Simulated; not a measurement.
**Question.** IrO2 (rutile, P4_2/mnm) is relaxed with PBE (plane waves, PAW). What lattice parameters of the conventional cell result?

**Answer.** a = 4.529 Å, c = 3.180 Å.

**Question.** Give the free coordinates with the occupied sites.

**Answer.** In one choice of origin and axes:

```csv
atom,site,symmetry,x,y,z
Ir,2a,m.mm,0.0000,0.0000,0.0000
O,4f,m.2m,0.3085,0.3085,0.0000
```

**Question.** Is it a metal or does it have a gap at this level?

**Answer.** No gap at this level.

Measured, for comparison: a (Å) 4.505 [room temperature; as given in Zenji Hiroi, Progress in Solid State Chemistry (2015), arXiv:1503.02262] against 4.529; c (Å) 3.159 [room temperature; as given in Zenji Hiroi, Progress in Solid State Chemistry (2015), arXiv:1503.02262] against 3.180. The calculation is for a static lattice.

The PBE relaxation kept the symmetry of its start. No spin polarisation was allowed. Scalar-relativistic: spin–orbit coupling is off unless named, which matters more the heavier the elements.

Potentials: the later of the program's two PAW sets.
